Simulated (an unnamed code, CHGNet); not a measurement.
## Lattice parameter c of graphite: levels of theory against measurement

Reference value: 6.67 Å (measured, low temperature, no zero-point or thermal correction; as tabulated in Berland et al. (2010), arXiv:1007.3305).

```tsv
level (code)	value (Å)
CHGNet-r²SCAN (CHGNet)	7.102
LDA (unnamed code)	6.653
PBE (unnamed code)	8.718
PBEsol (unnamed code)	?
rVV10 (unnamed code)	6.741
r²SCAN-D4 (unnamed code)	6.750
r²SCAN+rVV10 (unnamed code)	6.676
HSE06 (unnamed code)	?
```

What belongs in the gaps?


- PBEsol (unnamed code), value (Å): 7.281
- HSE06 (unnamed code), value (Å): 8.008

Differences against the reference: CHGNet-r²SCAN +6.48 %, LDA -0.25 %, PBE +31 %, PBEsol +9.16 %, rVV10 +1.06 %, r²SCAN-D4 +1.20 %, r²SCAN+rVV10 +0.09 %, HSE06 +20 %.

Nearest, and too close to rank with a margin of 0.47 % (twice that across the reference) picked here for doubts on the reference and the settings, and for temperature and zero-point motion: r²SCAN+rVV10 (+0.09 %), LDA (-0.25 %). Farthest off: PBE (+31 %). Within 1 %: LDA, r²SCAN+rVV10. The large misses of PBE, PBEsol and HSE06 come from the missing dispersion attraction between the layers. LDA has no dispersion term either, and its close value rests on a cancellation of errors.

The reference has no zero-point or thermal correction, while the calculations are for a static lattice, so the differences are not the levels' errors alone. A static lattice is as a rule a little smaller than the measured one.  LDA, PBE, PBEsol, HSE06: the cell comes from a level without a dispersion term, which matters for the spacing of layers, chains or molecules. Cutoffs and k meshes differ between the levels. The unnamed code's density-functional and Hartree–Fock values are scalar-relativistic unless marked +SOC, with PAW data made under PBE.

Machine-learned potentials (CHGNet-r²SCAN) are trained on DFT data, which may include these solids.

Differences are worked out from the printed values.
